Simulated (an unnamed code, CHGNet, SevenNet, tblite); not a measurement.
## Fluorite CaF2: properties by level of theory

Reference values: elastic constant C11 164 GPa (measured, temperature not stated, not corrected to a static lattice; as tabulated in Råsander and Moram (2015), arXiv:1505.02379); elastic constant C44 34 GPa (measured, temperature not stated, no zero-point or thermal correction; as tabulated in Råsander and Moram (2015), arXiv:1505.02379).

| level (code) | elastic constant C11 (GPa) | elastic constant C44 (GPa) |
|---|---|---|
| GFN2-xTB (tblite) | 217 | 33.5 |
| CHGNet-r²SCAN (CHGNet) | 130 | 19.2 |
| SevenNet-l3i5 (SevenNet) | 147 | 28.3 |
| r²SCAN (unnamed code) | ___ | 35.2 |

**Question.** Fill in the missing entries.

**Answer.** 
- r²SCAN (unnamed code), elastic constant C11 (GPa): 172

Differences from the reference values (errors of the level alone only where the reference is corrected to a static lattice):

| level | elastic constant C11 (%) | elastic constant C44 (%) |
|---|---|---|
| GFN2-xTB | +32 | -1.5 |
| CHGNet-r²SCAN | -21 | -44 |
| SevenNet-l3i5 | -10.4 | -16.8 |
| r²SCAN | +4.9 | +3.5 |

Nearest: elastic constant C11, not ranked (reference at room or unstated temperature); elastic constant C44, not ranked (reference at room or unstated temperature).

Machine-learned potentials (CHGNet-r²SCAN, SevenNet-l3i5) are trained on DFT data, which may include these solids.

Caveats: the method was fitted mainly to molecules (GFN2-xTB); the relaxed volume lies over a fifth from the starting cell (GFN2-xTB); the run uses a supercell at the zone centre in place of a k mesh (GFN2-xTB). The unnamed code's density-functional and Hartree–Fock values are scalar-relativistic unless marked +SOC, with PAW data made under PBE.

Unless a cell is named, each level is at its own relaxed cell (GFN2-xTB 9.40, CHGNet-r²SCAN 13.44, SevenNet-l3i5 13.95, r²SCAN 13.41 Å³/atom).

Differences are worked out from the printed values.

Computed values are for the static lattice.
